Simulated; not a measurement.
Problem. MgF2 (rutile, space group No. 136) is relaxed with DFT-PBE with PAW potentials. What lattice parameters of the conventional cell result?

Solution. a = 4.698 Å, c = 3.093 Å.

These are the values of the symmetrised cell.

Problem. Give the free coordinates with the occupied sites.

Solution. In one choice of origin and axes:

```json
[
 {"atom": "Mg", "site": "2a", "symmetry": "m.mm", "x": "0.0000", "y": "0.0000", "z": "0.0000"},
 {"atom": "F", "site": "4f", "symmetry": "m.2m", "x": "0.3036", "y": "0.3036", "z": "0.0000"}
]
```

Problem. Is it a metal or does it have a gap at this level?

Solution. A gap of 6.83 eV, direct.

Measured, for comparison: gap (eV) 12.40 [temperature not stated; as given in Andrés Aguado, Andrés Ayuela, José M. López et al., Journal of the Physical Society of Japan (1999), arXiv:cond-mat/9901145] against 6.83. The calculation is for a static lattice.

Space group P4_2/mnm (rutile). The cell was relaxed with PBE under the symmetry of its start.

Potentials: the later of the program's two PAW sets.
